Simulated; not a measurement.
**SiHF (singlet): from Hartree-Fock to the top rungs, cc-pVDZ**

How much of the correlation energy of SiHF (singlet) does each wave-function method recover here?

The runs use an electronic-structure code, Gaussian basis; cc-pVDZ, core rule «outside noble gas», up to 6 orbitals frozen.

The runs, in order: UHF; CCSD(T) on RHF; CCSD(T) on UHF; BCCD(T) on RHF; CISD; CCSDT(Q) on RHF; CCSDT(Q) on UHF.

37 further runs of the same task are left out: 14 for a known fault of the program, 12 that didn't finish, 11 set aside as unsound or not needed.

## 1. The geometry

The geometry is a PBE0/def2-TZVP stationary point (not a proven minimum) of the parent state, kept for this charge and spin.

3 atoms, charge 0, spin multiplicity 1.

Atoms are counted from 1 here; the program's logs count them from 0.

Bond lengths: Si1–F2 1.606 Å, Si1–H3 1.493 Å. Angles: F2–Si1–H3 114.0°.

Coordinates:

| atom | x (Å) | y (Å) | z (Å) |
| --- | --- | --- | --- |
| Si1 | 0.0000 | -0.0997 | 0.6144 |
| F2 | 0.0000 | 0.0845 | -0.9811 |
| H3 | 0.0000 | 1.1857 | 1.3745 |

In the tables R marks a restricted determinant and U an unrestricted one; energies count from the table's Hartree-Fock row.

## 2. UHF

in.yaml

```yaml
crystal:
  periodic: [false, false, false]
  atoms:
    - {symbol: Si, position_ang: [0.000000, -0.099697, 0.614355]}
    - {symbol: F, position_ang: [0.000000, 0.084478, -0.981128]}
    - {symbol: H, position_ang: [0.000000, 1.185681, 1.374490]}
basis:
  gaussian: {orbitals: cc-pVDZ}
magnetization: {spin_polarized: true, initial_magnetization: 0}
hamiltonian: {xc: hf}
output: {orbitals: {seedname: orbitals}}
```

Run with:

```sh
$ dft run in.yaml --threads 1 --pin off --events-out ev --progress --plain --max-ram 2393MiB
```

The program printed:

```text
Functional definition: HF
  name "HF"
  cite "Fock, Z. Phys. 61, 126 (1930) doi:10.1007/BF01340294"
  parent pbe
  exchange = exact_x
  correlation = 0
357 factors; integrals over basis functions are off by at most 1.0e-3 eV
mean field evaluation 1: about -10582.3029 eV, gradient 1.7e1 eV
mean field evaluation 2: about -10582.3291 eV, gradient 1.7e1 eV
mean field evaluation 4: about -10583.4806 eV, gradient 9.4e-1 eV
mean field evaluation 8: about -10583.4973 eV, gradient 2.0e-3 eV
mean field evaluation 16: about -10583.6094 eV, gradient 2.1e-1 eV
mean field -10583.61051573 eV, -388.9405126243 hartree, gradient 7.7e-5 eV, S^2 0.404465; 2 other end points of the search recorded, 0 dependent functions left out
reference -10583.61051573 eV, -388.9405126243 hartree; 12, 12 occupied and 25, 25 virtual orbitals, 357 factors
Total energy: -10583.61051573 eV, -388.9405126243 hartree
```

It took 0.24 s on 1 thread of Arm Neoverse V2, shared host.

From the report: ⟨S²⟩ of the determinant 0.404 (pure singlet: 0.00).

The unrestricted solution breaks the spin symmetry, so the restricted determinant is unstable here.

## 3. CCSD(T) on RHF

Changes to in.yaml since step 2:

```diff
@@ -8,4 +8,3 @@
   gaussian: {orbitals: cc-pVDZ}
-magnetization: {spin_polarized: true, initial_magnetization: 0}
-hamiltonian: {xc: hf}
-output: {orbitals: {seedname: orbitals}}
+magnetization: {spin_polarized: false}
+correlation: {method: ccsd_t, electrons: outside_noble_gas}
```

The command is unchanged.

The program printed:

```text
Functional definition: HF
  name "HF"
  cite "Fock, Z. Phys. 61, 126 (1930) doi:10.1007/BF01340294"
  parent pbe
  exchange = exact_x
  correlation = 0
357 factors; integrals over basis functions are off by at most 1.0e-3 eV
mean field evaluation 1: about -10582.3354 eV, gradient 2.4e1 eV
mean field evaluation 2: about -10582.3386 eV, gradient 2.4e1 eV
mean field evaluation 4: about -10583.4841 eV, gradient 1.3e0 eV
mean field evaluation 8: about -10583.4973 eV, gradient 2.3e-4 eV
mean field evaluation 16: about -10583.4960 eV, gradient 3.5e-1 eV
mean field -10583.49728710 eV, -388.9363515486 hartree, gradient 1.7e-6 eV, S^2 0.000000; 0 other end points of the search recorded, 0 dependent functions left out; unrestricted orbitals would lower it
6 core orbitals not correlated: weight in the atoms' cores, before any rotation towards them, 1.000 or more for the frozen orbitals, at most 0.000 for the correlated occupied ones
reference -10583.49728710 eV, -388.9363515486 hartree; 6, 6 occupied and 25, 25 virtual orbitals, 357 factors
second order -7.34937950 eV of doubles, -0.00000000 eV of singles
cycle   1  -7.58408447 eV  change   -2.3e-1 eV  update   8.6e-2
cycle   2  -7.84266556 eV  change   -2.6e-1 eV  update   3.1e-2
cycle   3  -7.93164077 eV  change   -8.9e-2 eV  update   1.9e-2
cycle   4  -7.92381714 eV  change    7.8e-3 eV  update   4.9e-3
cycle   5  -7.92348559 eV  change    3.3e-4 eV  update   2.0e-3
cycle   6  -7.92462194 eV  change   -1.1e-3 eV  update   7.5e-4
cycle   7  -7.92427033 eV  change    3.5e-4 eV  update   2.7e-4
cycle   8  -7.92424936 eV  change    2.1e-5 eV  update   9.1e-5
cycle   9  -7.92431466 eV  change   -6.5e-5 eV  update   3.0e-5
cycle  10  -7.92430444 eV  change    1.0e-5 eV  update   9.9e-6
perturbative correction -0.15335639 eV, -0.0056357433 hartree
Total energy: -10591.57494792 eV, -389.2332001088 hartree
```

Run time: 0.27 s. Hardware: 1 thread of Arm Neoverse V2, shared host.

From the report: correlation -8.0777 eV; T1 0.016; largest double amplitude 0.11.

## 4. CCSD(T) on UHF

Changes to in.yaml since step 3:

```diff
@@ -8,3 +8,3 @@
   gaussian: {orbitals: cc-pVDZ}
-magnetization: {spin_polarized: false}
+magnetization: {spin_polarized: true, initial_magnetization: 0}
 correlation: {method: ccsd_t, electrons: outside_noble_gas}
```

The command is unchanged.

The program printed:

```text
Functional definition: HF
  name "HF"
  cite "Fock, Z. Phys. 61, 126 (1930) doi:10.1007/BF01340294"
  parent pbe
  exchange = exact_x
  correlation = 0
357 factors; integrals over basis functions are off by at most 1.0e-3 eV
mean field evaluation 1: about -10582.3029 eV, gradient 1.7e1 eV
mean field evaluation 2: about -10582.3291 eV, gradient 1.7e1 eV
mean field evaluation 4: about -10583.4806 eV, gradient 9.4e-1 eV
mean field evaluation 8: about -10583.4973 eV, gradient 2.0e-3 eV
mean field evaluation 16: about -10583.5661 eV, gradient 5.3e-1 eV
mean field evaluation 32: about -10583.4973 eV, gradient 2.3e-2 eV
mean field evaluation 64: about -10580.9333 eV, gradient 7.2e0 eV
mean field evaluation 96: about -10581.8769 eV, gradient 1.1e-2 eV
mean field -10583.61051573 eV, -388.9405126243 hartree, gradient 1.8e-6 eV, S^2 0.404459; 4 other end points of the search recorded, 0 dependent functions left out
determinant -10583.61051573 eV, -388.9405126243 hartree, with singles and doubles -10591.35633271 eV, -389.2251661479 hartree
determinant -10581.87692633 eV, -388.8768043887 hartree, with singles and doubles -10589.52682164 eV, -389.1579328564 hartree
determinant -10583.49728710 eV, -388.9363515486 hartree, with singles and doubles -10591.42106844 eV, -389.2275451421 hartree
6 core orbitals not correlated: weight in the atoms' cores, before any rotation towards them, 1.000 or more for the frozen orbitals, at most 0.000 for the correlated occupied ones
reference -10583.61051573 eV, -388.9405126243 hartree; 6, 6 occupied and 25, 25 virtual orbitals, 357 factors
second order -7.06208875 eV of doubles, -0.00000000 eV of singles
cycle   1  -7.75528657 eV  change   -9.5e-3 eV  update   1.1e-2
cycle   2  -7.76121576 eV  change   -5.9e-3 eV  update   8.4e-3
cycle   3  -7.77022400 eV  change   -9.0e-3 eV  update   6.4e-3
cycle   4  -7.77833999 eV  change   -8.1e-3 eV  update   4.4e-3
cycle   5  -7.79366115 eV  change   -1.5e-2 eV  update   2.5e-3
cycle   6  -7.79716396 eV  change   -3.5e-3 eV  update   9.7e-4
cycle   7  -7.79833585 eV  change   -1.2e-3 eV  update   3.5e-4
cycle   8  -7.79805446 eV  change    2.8e-4 eV  update   1.1e-4
cycle   9  -7.79791884 eV  change    1.4e-4 eV  update   4.2e-5
cycle  10  -7.79793084 eV  change   -1.2e-5 eV  update   1.5e-5
cycle  11  -7.79794937 eV  change   -1.9e-5 eV  update   5.1e-6
cycle  12  -7.79794911 eV  change    2.6e-7 eV  update   1.6e-6
perturbative correction -0.15811803 eV, -0.0058107303 hartree
Total energy: -10591.56658287 eV, -389.2328926988 hartree
```

Run time: 1.1 s. Hardware: 1 thread of Arm Neoverse V2, shared host.

From the report: ⟨S²⟩ of the determinant 0.404 (pure singlet: 0.00); correlation -7.9561 eV; T1 0.079; largest double amplitude 0.12.

## 5. BCCD(T) on RHF

Changes to in.yaml since step 4:

```diff
@@ -8,3 +8,3 @@
   gaussian: {orbitals: cc-pVDZ}
-magnetization: {spin_polarized: true, initial_magnetization: 0}
-correlation: {method: ccsd_t, electrons: outside_noble_gas}
+magnetization: {spin_polarized: false}
+correlation: {method: bccd_t, electrons: outside_noble_gas}
```

Launched as before.

The program printed:

```text
Functional definition: HF
  name "HF"
  cite "Fock, Z. Phys. 61, 126 (1930) doi:10.1007/BF01340294"
  parent pbe
  exchange = exact_x
  correlation = 0
357 factors; integrals over basis functions are off by at most 1.0e-3 eV
mean field evaluation 1: about -10582.3354 eV, gradient 2.4e1 eV
mean field evaluation 2: about -10582.3386 eV, gradient 2.4e1 eV
mean field evaluation 4: about -10583.4841 eV, gradient 1.3e0 eV
mean field evaluation 8: about -10583.4973 eV, gradient 2.3e-4 eV
mean field evaluation 16: about -10583.4960 eV, gradient 3.5e-1 eV
mean field -10583.49728710 eV, -388.9363515486 hartree, gradient 1.7e-6 eV, S^2 0.000000; 0 other end points of the search recorded, 0 dependent functions left out; unrestricted orbitals would lower it
6 core orbitals not correlated: weight in the atoms' cores, before any rotation towards them, 1.000 or more for the frozen orbitals, at most 0.000 for the correlated occupied ones
reference -10583.49728710 eV, -388.9363515486 hartree; 6, 6 occupied and 25, 25 virtual orbitals, 357 factors
second order -7.34937950 eV of doubles, -0.00000000 eV of singles
cycle   1  -7.57869555 eV  change   -2.3e-1 eV  update   8.6e-2
cycle   2  -7.82377369 eV  change   -2.5e-1 eV  update   3.3e-2
cycle   3  -7.91482534 eV  change   -9.1e-2 eV  update   2.0e-2
cycle   4  -7.90217834 eV  change    1.3e-2 eV  update   5.3e-3
cycle   5  -7.90167349 eV  change    5.0e-4 eV  update   2.1e-3
cycle   6  -7.90285610 eV  change   -1.2e-3 eV  update   7.0e-4
cycle   7  -7.90253306 eV  change    3.2e-4 eV  update   2.4e-4
cycle   8  -7.90248824 eV  change    4.5e-5 eV  update   9.1e-5
cycle   9  -7.90257301 eV  change   -8.5e-5 eV  update   2.8e-5
cycle  10  -7.90256655 eV  change    6.5e-6 eV  update   1.0e-5
perturbative correction -0.17979154 eV, -0.0066072174 hartree
Total energy: -10591.57964519 eV, -389.2333727301 hartree
```

Run time: 0.33 s. Hardware: 1 thread of Arm Neoverse V2, shared host.

From the report: correlation -8.0824 eV; largest double amplitude 0.11.

## 6. CISD

Changes to in.yaml since step 5:

```diff
@@ -8,3 +8,2 @@
   gaussian: {orbitals: cc-pVDZ}
-magnetization: {spin_polarized: false}
-correlation: {method: bccd_t, electrons: outside_noble_gas}
+correlation: {active_space: {ras: {orbitals: [6, 0, 25], electrons: 12, max_holes: 2, max_particles: 2}, fixed_orbitals: true}}
```

The command is unchanged.

The program printed:

```text
Functional definition: HF
  name "HF"
  cite "Fock, Z. Phys. 61, 126 (1930) doi:10.1007/BF01340294"
  parent pbe
  exchange = exact_x
  correlation = 0
357 factors; integrals over basis functions are off by at most 1.0e-3 eV
mean field evaluation 1: about -10582.3354 eV, gradient 2.4e1 eV
mean field evaluation 2: about -10582.3386 eV, gradient 2.4e1 eV
mean field evaluation 4: about -10583.4841 eV, gradient 1.3e0 eV
mean field evaluation 8: about -10583.4973 eV, gradient 2.3e-4 eV
mean field -10583.49728710 eV, -388.9363515486 hartree, gradient 1.7e-6 eV, S^2 0.000000; 0 other end points of the search recorded, 0 dependent functions left out
reference -10583.49728710 eV, -388.9363515486 hartree; 12, 12 occupied and 25, 25 virtual orbitals, 357 factors
state -10590.82567335 eV, -389.2056647761 hartree
Total energy: -10590.82567335 eV, -389.2056647761 hartree
```

It took 0.51 s on 1 thread of Arm Neoverse V2, shared host.

From the report: 16,725 determinants.

## 7. CCSDT(Q) on RHF

Changes to in.yaml since step 6:

```diff
@@ -8,2 +8,3 @@
   gaussian: {orbitals: cc-pVDZ}
-correlation: {active_space: {ras: {orbitals: [6, 0, 25], electrons: 12, max_holes: 2, max_particles: 2}, fixed_orbitals: true}}
+magnetization: {spin_polarized: false}
+correlation: {method: ccsdt_q, electrons: outside_noble_gas}
```

Launched as before.

The program printed:

```text
Functional definition: HF
  name "HF"
  cite "Fock, Z. Phys. 61, 126 (1930) doi:10.1007/BF01340294"
  parent pbe
  exchange = exact_x
  correlation = 0
655 factors; integrals over basis functions are off by at most 1.6e-7 eV
mean field evaluation 1: about -10582.3353 eV, gradient 2.4e1 eV
mean field evaluation 2: about -10582.3386 eV, gradient 2.4e1 eV
mean field evaluation 4: about -10583.4842 eV, gradient 1.3e0 eV
mean field evaluation 8: about -10583.4974 eV, gradient 2.3e-4 eV
mean field evaluation 16: about -10583.4961 eV, gradient 3.5e-1 eV
mean field -10583.49739610 eV, -388.9363555546 hartree, gradient 2.4e-6 eV, S^2 0.000000; 0 other end points of the search recorded, 0 dependent functions left out; unrestricted orbitals would lower it
6 core orbitals not correlated: weight in the atoms' cores, before any rotation towards them, 1.000 or more for the frozen orbitals, at most 0.000 for the correlated occupied ones
reference -10583.49739610 eV, -388.9363555546 hartree; 6, 6 occupied and 25, 25 virtual orbitals, 655 factors
second order -7.34942491 eV of doubles, -0.00000000 eV of singles
cycle   1  -7.58411006 eV  change   -2.3e-1 eV  update   9.2e-2
cycle   2  -7.90028791 eV  change   -3.2e-1 eV  update   4.9e-2
cycle   3  -8.10499900 eV  change   -2.0e-1 eV  update   2.7e-2
cycle   4  -8.09668896 eV  change    8.3e-3 eV  update   8.8e-3
cycle   5  -8.08862081 eV  change    8.1e-3 eV  update   5.4e-3
cycle   6  -8.09369057 eV  change   -5.1e-3 eV  update   2.2e-3
cycle   7  -8.09449683 eV  change   -8.1e-4 eV  update   1.2e-3
cycle   8  -8.09337440 eV  change    1.1e-3 eV  update   5.3e-4
cycle   9  -8.09333312 eV  change    4.1e-5 eV  update   2.4e-4
cycle  10  -8.09367311 eV  change   -3.4e-4 eV  update   1.1e-4
cycle  11  -8.09355622 eV  change    1.2e-4 eV  update   4.6e-5
cycle  12  -8.09357905 eV  change   -2.3e-5 eV  update   2.1e-5
cycle  13  -8.09357604 eV  change    3.0e-6 eV  update   1.0e-5
cycle  14  -8.09357276 eV  change    3.3e-6 eV  update   3.2e-6
cycle  15  -8.09357176 eV  change    1.0e-6 eV  update   1.6e-6
cycle  16  -8.09357299 eV  change   -1.2e-6 eV  update   8.1e-7
cycle  17  -8.09357341 eV  change   -4.1e-7 eV  update   4.0e-7
perturbative correction -0.01733584 eV, -0.0006370803 hartree
Total energy: -10591.60830535 eV, -389.2344259715 hartree
```

Run time: 2.3 s. Hardware: 1 thread of Arm Neoverse V2, shared host.

From the report: correlation -8.1109 eV; T1 0.016; largest double amplitude 0.12.

## 8. CCSDT(Q) on UHF

Changes to in.yaml since step 7:

```diff
@@ -8,3 +8,3 @@
   gaussian: {orbitals: cc-pVDZ}
-magnetization: {spin_polarized: false}
+magnetization: {spin_polarized: true, initial_magnetization: 0}
 correlation: {method: ccsdt_q, electrons: outside_noble_gas}
```

The command is unchanged.

The program printed:

```text
Functional definition: HF
  name "HF"
  cite "Fock, Z. Phys. 61, 126 (1930) doi:10.1007/BF01340294"
  parent pbe
  exchange = exact_x
  correlation = 0
655 factors; integrals over basis functions are off by at most 1.6e-7 eV
mean field evaluation 1: about -10582.3069 eV, gradient 1.7e1 eV
mean field evaluation 2: about -10582.3297 eV, gradient 1.7e1 eV
mean field evaluation 4: about -10583.4817 eV, gradient 9.4e-1 eV
mean field evaluation 8: about -10583.4974 eV, gradient 2.8e-3 eV
mean field evaluation 16: about -10583.5664 eV, gradient 5.0e-1 eV
mean field evaluation 32: about -10583.4974 eV, gradient 2.2e-2 eV
mean field evaluation 64: about -10580.9302 eV, gradient 7.2e0 eV
mean field evaluation 96: about -10581.8770 eV, gradient 1.1e-2 eV
mean field -10583.61063350 eV, -388.9405169523 hartree, gradient 1.7e-6 eV, S^2 0.404471; 4 other end points of the search recorded, 0 dependent functions left out
determinant -10583.61063350 eV, -388.9405169523 hartree, with singles and doubles -10591.35646548 eV, -389.2251710271 hartree
determinant -10581.87704796 eV, -388.8768088586 hartree, with singles and doubles -10589.52695413 eV, -389.1579377253 hartree
determinant -10583.49739610 eV, -388.9363555546 hartree, with singles and doubles -10591.42120266 eV, -389.2275500745 hartree
6 core orbitals not correlated: weight in the atoms' cores, before any rotation towards them, 1.000 or more for the frozen orbitals, at most 0.000 for the correlated occupied ones
reference -10583.61063350 eV, -388.9405169523 hartree; 6, 6 occupied and 25, 25 virtual orbitals, 655 factors
second order -7.06211496 eV of doubles, -0.00000000 eV of singles
cycle   1  -7.25857528 eV  change   -2.0e-1 eV  update   9.1e-2
cycle   2  -7.54531314 eV  change   -2.9e-1 eV  update   5.5e-2
cycle   3  -7.76691562 eV  change   -2.2e-1 eV  update   4.0e-2
cycle   4  -7.80715837 eV  change   -4.0e-2 eV  update   3.0e-2
cycle   5  -7.85578327 eV  change   -4.9e-2 eV  update   2.6e-2
cycle   6  -7.94299086 eV  change   -8.7e-2 eV  update   1.8e-2
cycle   7  -7.97533384 eV  change   -3.2e-2 eV  update   1.0e-2
cycle   8  -7.97478737 eV  change    5.5e-4 eV  update   4.8e-3
cycle   9  -7.97940347 eV  change   -4.6e-3 eV  update   2.3e-3
cycle  10  -7.97997020 eV  change   -5.7e-4 eV  update   1.0e-3
cycle  11  -7.97918298 eV  change    7.9e-4 eV  update   4.8e-4
cycle  12  -7.97911792 eV  change    6.5e-5 eV  update   2.2e-4
cycle  13  -7.97907388 eV  change    4.4e-5 eV  update   1.2e-4
cycle  14  -7.97901103 eV  change    6.3e-5 eV  update   4.9e-5
cycle  15  -7.97904008 eV  change   -2.9e-5 eV  update   2.3e-5
cycle  16  -7.97906442 eV  change   -2.4e-5 eV  update   1.3e-5
cycle  17  -7.97907225 eV  change   -7.8e-6 eV  update   8.7e-6
cycle  18  -7.97908306 eV  change   -1.1e-5 eV  update   5.9e-6
cycle  19  -7.97908932 eV  change   -6.3e-6 eV  update   3.8e-6
cycle  20  -7.97909315 eV  change   -3.8e-6 eV  update   2.3e-6
cycle  21  -7.97909691 eV  change   -3.8e-6 eV  update   1.5e-6
cycle  22  -7.97910038 eV  change   -3.5e-6 eV  update   9.4e-7
cycle  23  -7.97910183 eV  change   -1.4e-6 eV  update   5.3e-7
cycle  24  -7.97910193 eV  change   -1.0e-7 eV  update   2.9e-7
perturbative correction -0.01868382 eV, -0.0006866176 hartree
Total energy: -10591.60841925 eV, -389.2344301575 hartree
```

It took 17 s on 1 thread of Arm Neoverse V2, shared host.

From the report: ⟨S²⟩ of the determinant 0.404 (pure singlet: 0.00); correlation -7.9978 eV; T1 0.085; largest double amplitude 0.15.

## 9. All levels against the top one

The yardstick is RCCSDT(Q), where the cluster series has nearly closed. Rows without a time come out of other runs: HF, MP2 and CCSD of CCSD(T), CCSDT of CCSDT(Q).

Differences are taken before rounding.

| method | energy from the lowest RHF (meV) | from RCCSDT(Q) (meV) | time |
| --- | --- | --- | --- |
| RHF | 0.0 | +8111.0 |  |
| UHF | -113.2 | +7997.8 |  |
| RMP2 | -7349.4 | +761.6 |  |
| UMP2 | -7175.3 | +935.7 |  |
| CISD | -7328.4 | +782.6 | 0.51 s |
| RCCSD | -7924.3 | +186.7 |  |
| UCCSD | -7911.2 | +199.8 |  |
| RCCSD(T) | -8077.7 | +33.4 | 0.27 s |
| UCCSD(T) | -8069.3 | +41.7 | 1.1 s |
| BCCD(T) | -8082.4 | +28.7 | 0.33 s |
| RCCSDT | -8093.7 | +17.3 |  |
| UCCSDT | -8092.4 | +18.6 |  |
| RCCSDT(Q) | -8111.0 | 0 | 2.3 s |
| UCCSDT(Q) | -8111.1 | -0.1 | 17 s |

Among the levels timed on like hardware and quicker than the yardstick, those that no quicker one beats, quickest first: RCCSD(T) (0.27 s, +33.4 meV); BCCD(T) (0.33 s, +28.7 meV). Runs this short are mostly start-up, so their order is noise.

## 10. Summary of results

| quantity | value |
| --- | --- |
| RCCSDT(Q) below the RHF energy | -8.1110 eV |
| RMP2 from RCCSDT(Q) | +761.6 meV |
| UMP2 from RCCSDT(Q) | +935.7 meV |
| RCCSD from RCCSDT(Q) | +186.7 meV |
| RCCSD(T) from RCCSDT(Q) | +33.4 meV |
| UCCSD(T) from RCCSDT(Q) | +41.7 meV |
| UCCSDT(Q) from RCCSDT(Q) | -0.1 meV |
| levels within 1 kcal/mol (43 meV) | RCCSD(T), UCCSD(T), BCCD(T), RCCSDT, UCCSDT, UCCSDT(Q) |
| T1 diagnostic | 0.016 |

In words: RCCSD(T) misses by +33.4 meV, 0.4 % of the correlation energy. These misses are within one basis, not against nature.
